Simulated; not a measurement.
In DFT-LDA with PAW potentials, Rh in the fcc (Cu type) structure (Fm-3m) relaxes to a = 3.754 Å. Rh has 12 nearest neighbours from 2.65 Å (cuboctahedral).

Electronic character: metallic (no gap).

An equation-of-state fit gives a bulk modulus of 317 GPa. The relaxed-ion elastic constants in GPa are C11 = 499, C12 = 226, C44 = 221. The elastic constants imply a Debye temperature near 525 K.

Measured, for comparison: a (Å) 3.794 [static lattice; 0 K; as given in Daniel Mejia-Rodriguez, S. B. Trickey, Physical review. B. (2018), arXiv:1807.09216] against 3.754; B₀ (GPa) 271 [static lattice; 0 K; as given in H. Levämäki, M. P. J. Punkkinen, K. Kokko et al., Physical Review B (2014), arXiv:1402.3671] against 317; C11 (GPa) 413 [temperature not stated; as given in Michael J. Mehl, Dimitrios A. Papaconstantopoulos, Physical review. B, Condensed matter (1996), arXiv:mtrl-th/9602003] against 499. The calculation is for a static lattice.

Symmetry was held in the LDA relaxation. No spin polarisation was allowed. As this level gives no gap, shear constants depend on the k-mesh and smearing (Fermi–Dirac, 0.1 eV here). On the denser mesh and wider smearing of the elastic run this cell carries a stress of 0.4 GPa. Spin–orbit coupling is left out wherever it is not named.

Potentials: the earlier of the program's two PAW sets. The files were generated under PBE; for other functionals the program regenerates the frozen cores, and for LDA and PBEsol the local potential too.
